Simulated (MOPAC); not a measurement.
MOPAC input (PM3):

```
PM3 FORCE THERMO(298,298) PRECISE LET GEO-OK AUX(PRECISION=9) THREADS=1
Na2

Na    0.00000000 1    0.00000000 1   -1.66128834 1
Na   -0.00000000 1   -0.00000000 1    1.66128834 1
```

Output:

```
 *******************************************************************************
 **                                                                           **
 **                              MOPAC v23.2.5                                **
 **                                                                           **
 *******************************************************************************
 ** MOPAC's Digital Object Identifier: https://doi.org/10.5281/zenodo.6511958 **
 **                                                                           **
 ** Please cite the open-source release paper for use of this MOPAC version:  **
 ** J. E. Moussa and J. J. P. Stewart (2026)                                  **
 ** MOPAC: An open-source semiempirical molecular orbital program             **
 ** J. Open Source Softw., 11(119), 8025, https://doi.org/10.21105/joss.08025 **
 *******************************************************************************

                              PM3 CALCULATION RESULTS

 *******************************************************************************
 *  PM3        - The PM3 Hamiltonian to be used
 *  GEO-OK     - OVERRIDE INTERATOMIC DISTANCE AND OTHER SAFETY CHECKS
 *  LET        - OVERRIDE SOME SAFETY CHECKS
 *  PRECISE    - TIGHTER CRITERIA TO BE USED
 *  FORCE      - FORCE CALCULATION SPECIFIED
 *  AUX        - OUTPUT AUXILIARY INFORMATION
 *  THERMO     - THERMODYNAMIC QUANTITIES TO BE CALCULATED
 *******************************************************************************
PM3 FORCE THERMO(298,298) PRECISE LET GEO-OK AUX(PRECISION=9) THREADS=1
 Na2

   ATOM   CHEMICAL          X               Y               Z
  NUMBER   SYMBOL      (ANGSTROMS)     (ANGSTROMS)     (ANGSTROMS)

     1      Na          0.00000000  *   0.00000000  *  -1.66128834  *
     2      Na         -0.00000000  *  -0.00000000  *   1.66128834  *

          CARTESIAN COORDINATES

    NO.       ATOM           X           Y           Z

     1        Na          0.0000      0.0000     -1.6613
     2        Na         -0.0000     -0.0000      1.6613

 Na: (PM3): J. J. P. STEWART, J. MOL. MOD., 10, 155-164 (2004)

           Empirical Formula: Na2  =     2 atoms

      MOLECULAR POINT GROUP   :   D*h

      RHF CALCULATION, NO. OF DOUBLY OCCUPIED LEVELS = 1

          HEAT OF FORMATION =      43.018449 KCALS/MOLE

          CARTESIAN COORDINATE DERIVATIVES

   NUMBER  ATOM         X            Y            Z

     1      Na      0.006643     0.000000     0.000000
     2      Na     -0.006643     0.000000     0.000000

 DIPOLE           X         Y         Z       TOTAL
 POINT-CHG.     0.000     0.000    -0.000     0.000
 HYBRID         0.000    -0.000    -0.000     0.000
 SUM            0.000    -0.000    -0.000     0.000

          GRADIENT NORM =   0.00939

          MOLECULAR WEIGHT =   45.98

          ROTATIONAL CONSTANTS IN CM(-1)

          A =    0.00000000   B =    0.13284397   C =    0.13284397

           PRINCIPAL MOMENTS OF INERTIA IN UNITS OF 10**(-40)*GRAM-CM**2

          A =        0.0000   B =      210.7190   C =      210.7190

          ORIENTATION OF MOLECULE IN FORCE CALCULATION

    NO.       ATOM         X         Y         Z

     1         Na      -1.6613    0.0000    0.0000
     2         Na       1.6613    0.0000   -0.0000

    FIRST DERIVATIVES WILL BE USED IN THE CALCULATION OF SECOND DERIVATIVES

    FOR POINT-GROUP D*h  THERE ARE 120 UNIQUE SYMMETRY FUNCTIONS.


(To convert to Hartree/Bohr^2, multiply by (10^(-21) x N x a0^2)/(4.184 x 627.51) =  0.0642)

           FORCE MATRIX IN MILLIDYNES/ANGSTROM

                 Na  1      Na  2
 ------------------------------
    Na    1   0.325753
    Na    2   0.325753   0.325753

          HEAT OF FORMATION =      43.018449 KCALS/MOLE

          ZERO POINT ENERGY       0.314 KCAL/MOL

           NORMAL COORDINATE ANALYSIS (Total motion = 1 Angstrom)

   Root No.       1

                 1 Sig

                 219.3

           1    0.5000
           2   -0.0000
           3   -0.0000
           4   -0.5000
           5   -0.0000
           6    0.0000

           MASS-WEIGHTED COORDINATE ANALYSIS (NORMAL COORDINATES)

   Root No.       1

                 1 Sig

                 219.3

           1    0.7071
           2   -0.0000
           3   -0.0000
           4   -0.7071
           5   -0.0000
           6    0.0000

          DESCRIPTION OF VIBRATIONS

 VIBRATION          1    1Sig        ATOM PAIR     ENERGY CONTRIBUTION    RADIAL
 FREQUENCY           219.31         Na1 -- Na2        +100.0% (100.0%)    100.0%
 TRANSITION DIPOLE   0.0000
 TRAVEL (Ang.)       0.1635
 REDUCED MASS       11.4949
 EFFECTIVE MASS     22.9898
 FORCE CONSTANT      0.3257

      SYMMETRY NUMBER FOR POINT-GROUP D*h =  2

          SYSTEM IS A GROUND STATE

 Na2

          MOLECULE IS LINEAR

          THERE ARE  1 GENUINE VIBRATIONS IN THIS SYSTEM
          THIS THERMODYNAMICS CALCULATION IS LIMITED TO
          MOLECULES WHICH HAVE NO INTERNAL ROTATIONS

                    CALCULATED THERMODYNAMIC PROPERTIES
                                          *
   TEMP. (K)   PARTITION FUNCTION   H.O.F.    ENTHALPY  HEAT CAPACITY ENTROPY
                                   KCAL/MOL   CAL/MOLE    CAL/K/MOL  CAL/K/MOL

 298.00  VIB.     0.1531D+01                   332.9867     1.8115     1.9639
         ROT.     0.7796D+03                   592.1869     1.9872    15.2195
         INT.     0.1194D+04                   925.1736     3.7987    17.1833
         TRA.     0.3014D+27                  1480.4672     4.9680    37.3997
         TOT.                       43.018    2405.6407     8.7667    54.5831

   *: NOTE: HEATS OF FORMATION ARE RELATIVE TO THE
            ELEMENTS IN THEIR STANDARD STATE AT 298K
              (=  Standard Enthalpy of Formation).

            Hvib:  Zero-point energy is not included.
                   frequencies of less than zero cm-1 are not included.
            Hrot = (3/2)RT
            Htra = (3/2)RT + pV = (5/2)RT

            Heat capacity is Cp, not Cv

          For more information, see: HTTP://OpenMOPAC.net/Manual/thermochemistry.html

           FORCE CONSTANT IN CARTESIAN COORDINATES (Millidynes/A)

    ATOM   CHEMICAL       X               Y               Z
   NUMBER   SYMBOL  FORCE CONSTANT  FORCE CONSTANT  FORCE CONSTANT

      1      Na        0.325748        0.001303        0.001303
      2      Na        0.325748        0.001303        0.001303

 **********************
 *                    *
 * JOB ENDED NORMALLY *
 *                    *
 **********************

 == MOPAC DONE ==
```
